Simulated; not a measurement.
In the unnamed program at the r²SCAN+D4 level (PAW), CoCl2 in the trigonal phase (R-3m; Co on 3a, Cl on 6c) relaxes to a = 3.535 Å, c = 17.353 Å. Co has 6 nearest neighbours from 2.43 Å (octahedral); Cl has 3 nearest neighbours from 2.43 Å (trigonal pyramidal). Against the elements it lies at -0.94 eV/atom, with no fitted shifts.

The Kohn–Sham gap is 1.53 eV (indirect). The magnetic state found is ferromagnetic. The net moment is 1.00 μB per atom.

The bulk modulus is 19.8 GPa. Bader charges are Co +1.23, Cl -0.61 e.

Measured, for comparison: ΔH_f (eV/atom) -1.08 [room temperature; 298 K; as given in Amanda Wang, Ryan Kingsbury, Matthew McDermott et al., Scientific Reports (2021), doi:10.1038/s41598-021-94550-5] against -0.94. The calculation is for a static lattice.

The workflow started from a Materials Project entry (that database holds measured and hypothetical structures alike); the Crystallography Open Database files this formula in space group No. 166, but the cells were not matched. Whether it is the stable phase at ambient conditions was not checked. The r²SCAN+D4 relaxation kept the symmetry of its start; whether a distortion lowers the energy is not shown. Magnetic state: ferromagnetic, the only order run, not a proven ground state. The cell computed holds one magnetic atom, so no antiferromagnetic order was within reach. Other orbital occupations within this spin state were not tried. No Hubbard U is applied. The references are the lowest solids computed at this level, not always the standard phases (solids in place of the gases).

Potentials: the later of the program's two PAW sets.
